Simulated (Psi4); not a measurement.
# B3LYP/cc-pVTZ run of CS (SMILES [C-]#[S+])

What is the vertical ionisation energy of CS at B3LYP/cc-pVTZ? 

Program for the calculation: Psi4 1.11.

7 further runs of the same task are left out: 5 that didn't finish, 2 set aside as unsound or not needed.

**What was measured.**

NIST CCCBDB quotes, for the gas: dipole moment 1.98 D.

The results are compared with them further down.

### Step 1. The system as given

The species is CS (2 atoms), meant as a singlet with charge 0. As SMILES, `[C-]#[S+]`. The bond length is the measured one.

Bond lengths: C1–S2 1.535 Å.

### Step 2. Energy and forces at B3LYP/cc-pVTZ

File job.in:

```
memory 1600 MB

molecule {
  C
  S 1 r2

  r2 = 1.534941
  symmetry c1
}

set basis cc-pVTZ
set reference rks
set puream true
set e_convergence 1e-09
set d_convergence 1e-08
set scf_type pk
set dft_radial_points 99
set dft_spherical_points 590

E, wfn = gradient("b3lyp", return_wfn=True)
oeprop(wfn, "MAYER_INDICES", "QUADRUPOLE", "DIPOLE", title="B3LYP")
print_variables()
```

Started as:

```
$ psi4 -i job.in -o job.out -n 1
```

job.out:

```text
[...]
  Running in c1 symmetry.
[...]
  Nuclear repulsion =   33.096394079199136
[...]
  Multiplicity = 1
[...]
  Nalpha       = 11
  Nbeta        = 11
[...]
    Number of basis functions: 64
[...]
   @RKS iter   1:  -436.09653998903548   -1.94999e-01   8.56859e-03 DIIS/ADIIS
[...]
   @RKS iter  10:  -436.25931566562673   -9.09495e-13   1.97485e-09 DIIS
[...]
    Orbital Energies [Eh]
    ---------------------
    Doubly Occupied:
       1A    -88.939340     2A    -10.275775     3A     -7.995639
       4A     -5.955847     5A     -5.955847     6A     -5.954875
       7A     -0.840184     8A     -0.526117     9A     -0.359336
      10A     -0.359336    11A     -0.315826
[...]
  @RKS Final Energy:  -436.25931566562673
   => Energetics <=
    Nuclear Repulsion Energy =             33.0963940791991362
    One-Electron Energy =                -665.9574945861120341
    Two-Electron Energy =                 221.5680987506995905
    DFT Exchange-Correlation Energy =     -24.9663139094134259
    Empirical Dispersion Energy =           0.0000000000000000
    VV10 Nonlocal Energy =                  0.0000000000000000
    Total Energy =                       -436.2593156656266729
[...]
  -Total Gradient:
     Atom            X                  Y                   Z
    ------   -----------------  -----------------  -----------------
       1       -0.000000000000    -0.000000000000     0.002390550946
       2       -0.000000000000     0.000000000000    -0.002390479870
[...]
 Multipole Moments:
 ------------------------------------------------------------------------------------
     Multipole            Electronic (a.u.)      Nuclear  (a.u.)        Total (a.u.)
 ------------------------------------------------------------------------------------
 L = 1.  Multiply by 2.5417464519 to convert [e a0] to [Debye]
 Dipole X            :         -0.0000000            0.0000000           -0.0000000
 Dipole Y            :          0.0000000            0.0000000            0.0000000
 Dipole Z            :          0.7283969            0.0110540            0.7394509
 Magnitude           :                                                    0.7394509
 L = 2.  Multiply by 1.3450342976 to convert [e a0^2] to [Debye ang]
 Quadrupole XX       :        -13.4837338            0.0000000          -13.4837338
 Quadrupole XY       :         -0.0000000            0.0000000           -0.0000000
[...]
```

Wall time 6.9 s (1 thread of Intel Xeon 6975P-C (Granite Rapids), shared host); peak memory 0.64 GiB.

### Step 3. The doublet cation, same level

File cs.py:

```python
import psi4

psi4.set_memory('1600 MB')
psi4.set_num_threads(1)
psi4.core.set_output_file('cs.out', False)

molecule = psi4.geometry("""
1 2
C      0.000000     0.000000     0.000000
S      0.000000     0.000000     1.534941
symmetry c1
no_reorient
no_com
""")

psi4.set_options({
    'reference': 'uks',
    'puream': True,
    'e_convergence': 1e-09,
    'd_convergence': 1e-08,
    'scf_type': 'pk',
    'dft_radial_points': 99,
    'dft_spherical_points': 590,
    'maxiter': 200,
})

result, w = psi4.gradient("b3lyp/cc-pVTZ", return_wfn=True)
print('gradient / Eh bohr^-1')
print(result.np.round(6))
print(f'energy = {w.energy():.10f} Eh')
```

Started as:

```
$ python cs.py
```

cs.out:

```text
[...]
  Running in c1 symmetry.
[...]
  Nuclear repulsion =   33.096394079199136
[...]
  Multiplicity = 2
[...]
  Nalpha       = 11
  Nbeta        = 10
[...]
    Number of basis functions: 64
[...]
   @UKS iter   1:  -435.79305912659174    1.08482e-01   4.40198e-03 ADIIS/DIIS
[...]
   @UKS iter  13:  -435.83739952104861   -1.70530e-13   9.30829e-10 DIIS
[...]
   @S^2 Observed:                7.951840761E-01
[...]
    Orbital Energies [Eh]
    ---------------------
    Alpha Occupied:
       1A    -89.296469     2A    -10.667639     3A     -8.342384
       4A     -6.306518     5A     -6.301065     6A     -6.301065
       7A     -1.166436     8A     -0.857376     9A     -0.707567
      10A     -0.668480    11A     -0.668480
    Alpha Virtual:
      12A     -0.413695    13A     -0.413695    14A     -0.188459
      15A     -0.026515    16A      0.010870    17A      0.010870
      18A      0.038920    19A      0.038920    20A      0.041758
      21A      0.068064    22A      0.095054    23A      0.095054
      24A      0.141142    25A      0.141142    26A      0.353491
[...]
  @UKS Final Energy:  -435.83739952104861
   => Energetics <=
    Nuclear Repulsion Energy =             33.0963940791991362
    One-Electron Energy =                -658.4969359824060575
    Two-Electron Energy =                 214.2615706165696565
    DFT Exchange-Correlation Energy =     -24.6984282344114447
    Empirical Dispersion Energy =           0.0000000000000000
    VV10 Nonlocal Energy =                  0.0000000000000000
    Total Energy =                       -435.8373995210486669
[...]
 Multipole Moments:
 ------------------------------------------------------------------------------------
     Multipole            Electronic (a.u.)      Nuclear  (a.u.)        Total (a.u.)
 ------------------------------------------------------------------------------------
 L = 1.  Multiply by 2.5417464519 to convert [e a0] to [Debye]
 Dipole X            :          0.0000000            0.0000000            0.0000000
 Dipole Y            :         -0.0000000            0.0000000           -0.0000000
 Dipole Z            :        -44.5528269           46.4098897            1.8570628
 Magnitude           :                                                    1.8570628
[...]
  -Total Gradient:
     Atom            X                  Y                   Z
    ------   -----------------  -----------------  -----------------
       1        0.000000000000    -0.000000000000    -0.047498231614
       2        0.000000000000     0.000000000000     0.047498534380
[...]
```

The script printed:

```text
gradient / Eh bohr^-1
[[ 0.       -0.       -0.047498]
 [ 0.        0.        0.047499]]
energy = -435.8373995210 Eh
```

Run time: 9 s. Hardware: 1 thread of Intel Xeon 6975P-C (Granite Rapids), shared host; peak memory 0.63 GiB.

### Step 4. What came out

Level: B3LYP/cc-pVTZ.

| quantity | value |
| --- | --- |
| singlet CS: total energy | -436.25932 Eh |
| singlet CS: dipole moment | 1.88 D |
| singlet CS: HOMO energy | -8.59 eV |
| singlet CS: LUMO energy | -2.48 eV |
| singlet CS: HOMO–LUMO gap | 6.11 eV |
| singlet CS: largest force on an atom | 0.123 eV/Å |
| doublet cation: total energy | -435.83740 Eh |
| doublet cation: HOMO energy (highest over α and β) | -17.96 eV |
| doublet cation: LUMO energy (lowest over α and β) | -14.19 eV |
| doublet cation: ⟨S²⟩ | 0.795 |
| doublet cation: largest force on an atom | 2.442 eV/Å |
| vertical ionisation energy (to the doublet cation) | 11.481 eV |

**Reading.** Removing an electron at fixed nuclei costs 11.48 eV (1108 kJ/mol). −ε(HOMO) before ionisation, 8.59 eV, is 2.89 eV below this ionisation energy. At B3LYP/cc-pVTZ: Experiment gives 1.98 D for the dipole moment (NIST CCCBDB), so the computed value is 0.10 D (5 %) too low.
